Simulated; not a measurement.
**C₂H₃ (doublet): correlated methods under varied settings at distance C1–H3 = 1.539 Å**

Aim: run C₂H₃ (doublet) at one geometry under a spread of methods and options, and see what each costs and gives.

Method: the settings change from run to run; program: unnamed code, Gaussian basis.

23 further runs of the same task are left out: 1 for a mislabelled method, 18 that didn't finish, 4 set aside as unsound or not needed.

### Step 1. The system

The geometry derives from a PBE0/def2-TZVP stationary point (not a proven minimum). One bond is set to the value named and the two fragments are kept rigid.

5 atoms, charge 0, spin multiplicity 2.

Atoms are counted from 1 here; the program's logs count them from 0.

Bond lengths: C1–C2 1.428 Å, C1–H4 1.099 Å, C1–H5 1.099 Å. Angles: C2–C1–H4 118.1°, C2–C1–H5 118.1°, H4–C1–H5 112.4°.

### Step 2. MRCISD+Q(1,8)/6-31G

Input file in.yaml:

```yaml
crystal:
  periodic: [false, false, false]
  atoms:
    - {symbol: C, position_ang: [-0.027336, 0.000000, 0.594408]}
    - {symbol: C, position_ang: [-0.041006, 0.000000, -0.833263]}
    - {symbol: H, position_ang: [1.511497, -0.000005, 0.617064]}
    - {symbol: H, position_ang: [-0.348557, 0.912927, 1.114574]}
    - {symbol: H, position_ang: [-0.348563, -0.912924, 1.114574]}
basis:
  gaussian: {orbitals: 6-31G}
magnetization: {spin_polarized: false, initial_magnetization: 1}
correlation: {method: fic_mrcisd_q, electrons: outside_noble_gas, active_space: {window: {electrons: 1, orbitals: 8}, states: [{multiplicity: 2, weights: [1, 0.5]}], root: 0}}
accuracy: high
scf: {lower_state_search: off}
```

On the command line:

```console
dft run in.yaml --threads 1 --pin off --events-out ev --progress --plain --max-ram 2393MiB
```

The program printed, cut to the lines that bear on the results:

```text
Functional definition: HF
  name "HF"
  cite "Fock, Z. Phys. 61, 126 (1930) doi:10.1007/BF01340294"
  parent pbe
[...]
608 factors; integrals over basis functions are off by at most 3.1e-9 eV
[...]
mean field -2101.68125442 eV, -77.2353615292 hartree, gradient 3.0e-8 eV, S^2 0.750000; 0 other end points of the search recorded, 0 dependent functions left out
reference -2101.68125442 eV, -77.2353615292 hartree; 8, 7 occupied and 16, 17 virtual orbitals, 608 factors
state -2101.67599977 eV, -77.2351684245 hartree
state -2101.17570984 eV, -77.2167831087 hartree
contracted CI cycle   1: correlation 0.00000000 eV, 0.0000000000 hartree, residual 1.64e1 eV
contracted CI cycle   2: correlation -4.22838060 eV, -0.1553901208 hartree, residual 3.39e0 eV
contracted CI cycle   3: correlation -4.49386915 eV, -0.1651466452 hartree, residual 1.20e0 eV
contracted CI cycle   4: correlation -4.52712129 eV, -0.1663686389 hartree, residual 4.16e-1 eV
contracted CI cycle   5: correlation -4.53123610 eV, -0.1665198551 hartree, residual 1.53e-1 eV
contracted CI cycle   6: correlation -4.53186257 eV, -0.1665428776 hartree, residual 6.79e-2 eV
contracted CI cycle   7: correlation -4.53199650 eV, -0.1665477995 hartree, residual 2.92e-2 eV
contracted CI cycle   8: correlation -4.53201966 eV, -0.1665486507 hartree, residual 1.00e-2 eV
contracted CI cycle   9: correlation -4.53202221 eV, -0.1665487441 hartree, residual 3.62e-3 eV
[...]
contracted CI cycle   4: correlation -4.61950616 eV, -0.1697637201 hartree, residual 4.28e-1 eV
contracted CI cycle   5: correlation -4.62426022 eV, -0.1699384286 hartree, residual 1.65e-1 eV
contracted CI cycle   6: correlation -4.62505038 eV, -0.1699674664 hartree, residual 7.44e-2 eV
contracted CI cycle   7: correlation -4.62520122 eV, -0.1699730096 hartree, residual 2.95e-2 eV
contracted CI cycle   8: correlation -4.62522305 eV, -0.1699738122 hartree, residual 9.62e-3 eV
contracted CI cycle   9: correlation -4.62522549 eV, -0.1699739015 hartree, residual 3.38e-3 eV
contracted CI cycle  10: correlation -4.62522576 eV, -0.1699739116 hartree, residual 1.14e-3 eV
contracted CI cycle  11: correlation -4.62522579 eV, -0.1699739127 hartree, residual 3.70e-4 eV
contracted CI cycle  12: correlation -4.62522579 eV, -0.1699739128 hartree, residual 1.25e-4 eV
contracted CI cycle  13: correlation -4.62522579 eV, -0.1699739128 hartree, residual 4.70e-5 eV
contracted CI cycle  14: correlation -4.62522579 eV, -0.1699739128 hartree, residual 1.55e-5 eV
contracted CI cycle  15: correlation -4.62522579 eV, -0.1699739128 hartree, residual 4.74e-6 eV
contracted CI cycle  16: correlation -4.62522579 eV, -0.1699739128 hartree, residual 1.55e-6 eV
contracted CI cycle  17: correlation -4.62522579 eV, -0.1699739128 hartree, residual 5.12e-7 eV
state -2101.17570984 eV, -77.2167831087 hartree; corrected -2106.29840769 eV, -77.4050387822 hartree
WARN: 6 active orbitals are nearly empty or full. The corrections depend on them more than the energy does, and are more stable in an active space without them
Total energy: -2106.65042172 eV, -77.4179750595 hartree
Checks for a lower state left out: stability, starts, cluster_reference, orbital_swaps, neighbouring_geometries, increment
```

Wall time 1.9 s (1 thread of AMD EPYC 9R45, shared host).

From the report: 3 determinants; active occupations (of the averaged states) 0.67, 0.33, 0.00, 0.00, 0.00, 0.00, 0.00, 0.00. The report marks this result as in doubt.

### Step 3. CCSD(T) on UHF/6-31G*

Input file in.yaml:

```yaml
crystal:
  periodic: [false, false, false]
  atoms:
    - {symbol: C, position_ang: [-0.027336, 0.000000, 0.594408]}
    - {symbol: C, position_ang: [-0.041006, 0.000000, -0.833263]}
    - {symbol: H, position_ang: [1.511497, -0.000005, 0.617064]}
    - {symbol: H, position_ang: [-0.348557, 0.912927, 1.114574]}
    - {symbol: H, position_ang: [-0.348563, -0.912924, 1.114574]}
basis:
  gaussian: {orbitals: "6-31G*"}
magnetization: {spin_polarized: true, initial_magnetization: 1}
hamiltonian: {pseudopotentials: {relativity: scalar}}
correlation: {method: ccsd_t, electrons: outside_noble_gas}
```

Same command.

The program printed, cut to the lines that bear on the results:

```text
Functional definition: HF
  name "HF"
  cite "Fock, Z. Phys. 61, 126 (1930) doi:10.1007/BF01340294"
  parent pbe
[...]
384 factors; integrals over basis functions are off by at most 8.9e-4 eV
[...]
mean field -2103.31752037 eV, -77.2954931938 hartree, gradient 2.4e-6 eV, S^2 0.850312; 15 other end points of the search recorded, 0 dependent functions left out
determinant -2103.31752037 eV, -77.2954931938 hartree, with singles and doubles -2110.10690820 eV, -77.5449985945 hartree
determinant -2102.99096565 eV, -77.2834925292 hartree, with singles and doubles -2109.75739686 eV, -77.5321542896 hartree
determinant -2100.84793324 eV, -77.2047375407 hartree, with singles and doubles -2107.53585760 eV, -77.4505142277 hartree
determinant -2100.68838986 eV, -77.1988744298 hartree, with singles and doubles -2107.61646069 eV, -77.4534763367 hartree
determinant -2100.50833247 eV, -77.1922574427 hartree, with singles and doubles -2107.30435848 eV, -77.4420067920 hartree
determinant -2103.31752037 eV, -77.2954931938 hartree, with singles and doubles -2110.12262291 eV, -77.5455760995 hartree
determinant -2102.99096565 eV, -77.2834925292 hartree, with singles and doubles -2109.76019482 eV, -77.5322571127 hartree
2 core orbitals not correlated: weight in the atoms' cores, before any rotation towards them, 1.000 or more for the frozen orbitals, at most 0.000 for the correlated occupied ones
reference -2103.31752037 eV, -77.2954931938 hartree; 6, 5 occupied and 28, 29 virtual orbitals, 384 factors
second order -5.74944923 eV of doubles, -0.00000000 eV of singles
cycle   1  -6.80510050 eV  change    2.0e-6 eV  update   4.5e-6
perturbative correction -0.21977265 eV, -0.0080764958 hartree
Total energy: -2110.34239352 eV, -77.5536525203 hartree
Relativity: scalar
```

Run time: 1.8 s. Hardware: 1 thread of AMD EPYC 9R45, shared host.

From the report: ⟨S²⟩ of the determinant 0.850 (pure doublet: 0.75); correlation -7.0249 eV; T1 0.039; largest double amplitude 0.10.

### Step 4. BCCD(T) on UHF/6-31G*

Edit in.yaml of step 3 so:

```diff
@@ -11,3 +11,4 @@
 magnetization: {spin_polarized: true, initial_magnetization: 1}
-hamiltonian: {pseudopotentials: {relativity: scalar}}
-correlation: {method: ccsd_t, electrons: outside_noble_gas}
+correlation: {method: bccd_t, electrons: all}
+scf: {lower_state_search: full}
+output: {forces: true}
```

Same command.

The program printed, cut to the lines that bear on the results:

```text
Functional definition: HF
  name "HF"
  cite "Fock, Z. Phys. 61, 126 (1930) doi:10.1007/BF01340294"
  parent pbe
[...]
384 factors; integrals over basis functions are off by at most 8.9e-4 eV
[...]
mean field -2102.54464246 eV, -77.2670904543 hartree, gradient 2.7e-6 eV, S^2 0.852179; 18 other end points of the search recorded, 0 dependent functions left out
determinant -2102.54464246 eV, -77.2670904543 hartree, with singles and doubles -2109.55740574 eV, -77.5248047516 hartree
determinant -2102.21767304 eV, -77.2550745499 hartree, with singles and doubles -2109.20797067 eV, -77.5119632497 hartree
determinant -2100.08049324 eV, -77.1765346410 hartree, with singles and doubles -2106.99786429 eV, -77.4307433384 hartree
determinant -2099.92083892 eV, -77.1706674528 hartree, with singles and doubles -2107.07599477 eV, -77.4336145804 hartree
[...]
reference -2102.54464246 eV, -77.2670904543 hartree; 8, 7 occupied and 28, 29 virtual orbitals, 384 factors
second order -5.97774910 eV of doubles, -0.00000000 eV of singles
cycle   1  -7.02892724 eV  change   -1.8e-4 eV  update   1.3e-2
[...]
cycle  20  -7.01481416 eV  change   -2.0e-7 eV  update   2.5e-7
perturbative correction -0.24177757 eV, -0.0088851617 hartree
[...]
Total energy: -2109.80123418 eV, -77.5337652816 hartree
Atom 0 at    -0.027336     0.000000     0.594408 Å, force     3.000750    -0.000010     0.708663 eV/Å
Atom 1 at    -0.041006     0.000000    -0.833263 Å, force     0.436034    -0.000002    -0.801217 eV/Å
Atom 2 at     1.511497    -0.000005     0.617064 Å, force    -3.899765     0.000013    -0.242606 eV/Å
Atom 3 at    -0.348557     0.912927     1.114574 Å, force     0.231490     0.095677     0.167580 eV/Å
Atom 4 at    -0.348563    -0.912924     1.114574 Å, force     0.231490    -0.095678     0.167580 eV/Å
Dipole moment:     0.043912    -0.000000     0.514217 e Å
```

It took 4.7 s on 1 thread of AMD EPYC 9R45, shared host.

From the report: ⟨S²⟩ of the determinant 0.852 (pure doublet: 0.75); correlation -7.2566 eV; largest double amplitude 0.10.

### Step 5. CASSCF(7,4)/cc-pVDZ

Edit in.yaml of step 4 so:

```diff
@@ -9,6 +9,4 @@
 basis:
-  gaussian: {orbitals: "6-31G*"}
-magnetization: {spin_polarized: true, initial_magnetization: 1}
-correlation: {method: bccd_t, electrons: all}
-scf: {lower_state_search: full}
-output: {forces: true}
+  gaussian: {orbitals: cc-pVDZ}
+magnetization: {spin_polarized: false, initial_magnetization: 1}
+correlation: {active_space: {window: {electrons: 7, orbitals: 4}}}
```

The command is unchanged.

The program printed:

```text
Functional definition: HF
  name "HF"
  cite "Fock, Z. Phys. 61, 126 (1930) doi:10.1007/BF01340294"
  parent pbe
  exchange = exact_x
  correlation = 0
394 factors; integrals over basis functions are off by at most 1.3e-3 eV
mean field evaluation 1: about -2101.2246 eV, gradient 1.7e1 eV
mean field evaluation 2: about -2101.2258 eV, gradient 1.7e1 eV
mean field evaluation 4: about -2102.7062 eV, gradient 2.1e0 eV
mean field evaluation 8: about -2102.7363 eV, gradient 2.1e-4 eV
mean field evaluation 16: about -2102.2294 eV, gradient 6.1e-5 eV
mean field evaluation 32: about -2102.2006 eV, gradient 1.0e0 eV
mean field evaluation 64: about -2102.2294 eV, gradient 5.5e-6 eV
mean field -2102.73633645 eV, -77.2741350786 hartree, gradient 1.0e-6 eV, S^2 0.750000; 8 other end points of the search recorded, 0 dependent functions left out
reference -2102.73633645 eV, -77.2741350786 hartree; 8, 7 occupied and 35, 36 virtual orbitals, 394 factors
state -2102.73633645 eV, -77.2741350786 hartree
Total energy: -2102.73633645 eV, -77.2741350786 hartree
```

Run time: 0.57 s. Hardware: 1 thread of AMD EPYC 9R45, shared host.

From the report: 4 determinants; active occupations 2.00, 2.00, 2.00, 1.00. With so small a space the active step adds no correlation: the energy is the mean field's.

### Step 6. BCCD on UHF/def2-mTZVP

Edit in.yaml of step 5 so:

```diff
@@ -9,4 +9,5 @@
 basis:
-  gaussian: {orbitals: cc-pVDZ}
-magnetization: {spin_polarized: false, initial_magnetization: 1}
-correlation: {active_space: {window: {electrons: 7, orbitals: 4}}}
+  gaussian: {orbitals: def2-mTZVP}
+magnetization: {spin_polarized: true, initial_magnetization: 1}
+correlation: {method: bccd, electrons: all}
+scf: {lower_state_search: light}
```

Same command.

The program printed, cut to the lines that bear on the results:

```text
Functional definition: HF
  name "HF"
  cite "Fock, Z. Phys. 61, 126 (1930) doi:10.1007/BF01340294"
  parent pbe
[...]
461 factors; integrals over basis functions are off by at most 9.8e-4 eV
[...]
mean field -2103.18014643 eV, -77.2904447948 hartree, gradient 1.4e-6 eV, S^2 0.822021; 17 other end points of the search recorded, 0 dependent functions left out
determinant -2103.18014643 eV, -77.2904447948 hartree, with singles and doubles -2111.17078511 eV, -77.5840953498 hartree
determinant -2102.85725850 eV, -77.2785788821 hartree, with singles and doubles -2110.80848713 eV, -77.5707811445 hartree
determinant -2100.68424882 eV, -77.1987222493 hartree, with singles and doubles -2108.51674354 eV, -77.4865611213 hartree
determinant -2100.52430354 eV, -77.1928443686 hartree, with singles and doubles -2108.59689795 eV, -77.4895067415 hartree
determinant -2100.33616341 eV, -77.1859303462 hartree, with singles and doubles -2108.26316118 eV, -77.4772421411 hartree
determinant -2103.18014643 eV, -77.2904447948 hartree, with singles and doubles -2111.18245935 eV, -77.5845243702 hartree
determinant -2102.85725850 eV, -77.2785788821 hartree, with singles and doubles -2110.81108900 eV, -77.5708767617 hartree
reference -2103.18014643 eV, -77.2904447948 hartree; 8, 7 occupied and 39, 40 virtual orbitals, 461 factors
second order -6.93010245 eV of doubles, -0.00000000 eV of singles
cycle   1  -7.99264327 eV  change    9.7e-3 eV  update   1.1e-2
[...]
cycle  12  -7.98300187 eV  change   -7.6e-6 eV  update   1.5e-5
Total energy: -2111.16314830 eV, -77.5838147023 hartree
```

Wall time 4.6 s (1 thread of AMD EPYC 9R45, shared host).

From the report: ⟨S²⟩ of the determinant 0.822 (pure doublet: 0.75); correlation -7.9830 eV; largest double amplitude 0.09.

### Step 7. BCCD(T) on ROHF/def2-SVP

Edit in.yaml of step 6 so:

```diff
@@ -9,5 +9,5 @@
 basis:
-  gaussian: {orbitals: def2-mTZVP}
-magnetization: {spin_polarized: true, initial_magnetization: 1}
-correlation: {method: bccd, electrons: all}
-scf: {lower_state_search: light}
+  gaussian: {orbitals: def2-SVP}
+magnetization: {spin_polarized: false, initial_magnetization: 1}
+correlation: {method: bccd_t, electrons: all}
+accuracy: high
```

Same command.

The program printed, cut to the lines that bear on the results:

```text
Functional definition: HF
  name "HF"
  cite "Fock, Z. Phys. 61, 126 (1930) doi:10.1007/BF01340294"
  parent pbe
[...]
1013 factors; integrals over basis functions are off by at most 3.2e-9 eV
[...]
mean field -2100.87697125 eV, -77.2058046678 hartree, gradient 2.5e-8 eV, S^2 0.750000; 7 other end points of the search recorded, 0 dependent functions left out
[...]
determinant -2100.87697125 eV, -77.2058046678 hartree, with singles and doubles -2108.32502539 eV, -77.4795156089 hartree
determinant -2100.36367398 eV, -77.1869413411 hartree, with singles and doubles -2107.94542390 eV, -77.4655655116 hartree
determinant -2100.87697125 eV, -77.2058046678 hartree, with singles and doubles -2108.32545715 eV, -77.4795314759 hartree
determinant -2100.36367398 eV, -77.1869413411 hartree, with singles and doubles -2107.94966399 eV, -77.4657213322 hartree
reference -2100.87697125 eV, -77.2058046678 hartree; 8, 7 occupied and 35, 36 virtual orbitals, 1013 factors
second order -6.37862636 eV of doubles, -0.07159742 eV of singles
cycle   1  -7.43906287 eV  change    9.4e-3 eV  update   6.5e-3
[...]
cycle  30  -7.43640930 eV  change  -5.8e-11 eV  update   1.8e-9
perturbative correction -0.25406147 eV, -0.0093365869 hartree
Total energy: -2108.56744202 eV, -77.4884242559 hartree
```

It took 6 s on 1 thread of AMD EPYC 9R45, shared host; peak memory 0.27 GiB.

From the report: correlation -7.6905 eV; largest double amplitude 0.09.

### Step 8. The runs in one table

Where basis and cores are those of an earlier UCCSDT(Q)/cc-pVDZ run (-2110.4345 eV), and the state is the same kind, the miss against it is given. † marks a result that the program doubts.

```
                                            level         correlated  functions  energy (eV)  from UCCSDT(Q) (meV)    time
MRCISD+Q(1,8)/6-31G (lowest root of an average) †  outside noble gas         24   -2106.6504                         1.9 s
           CCSD(T) on UHF/6-31G* (relativity set)  outside noble gas         36   -2110.3424                         1.8 s
                            BCCD(T) on UHF/6-31G*                all         36   -2109.8012                         4.7 s
                              CASSCF(7,4)/cc-pVDZ                            43   -2102.7363                7698.2  0.57 s
                           BCCD on UHF/def2-mTZVP                all         47   -2111.1631                         4.6 s
                         BCCD(T) on ROHF/def2-SVP                all         43   -2108.5674                           6 s
```

### Step 9. Outcome

```
quantity                          value
    runs                              6
quickest    CASSCF(7,4)/cc-pVDZ, 0.57 s
 slowest  BCCD(T) on ROHF/def2-SVP, 6 s
```

In words: Total energies in different bases, with other cores or another treatment of relativity can't be set against each other. BCCD(T) on ROHF/def2-SVP took 11 times as long as CASSCF(7,4)/cc-pVDZ; the jobs differ in more than the method. Hartree-Fock, CASSCF and CASCI lack dynamic correlation by design.
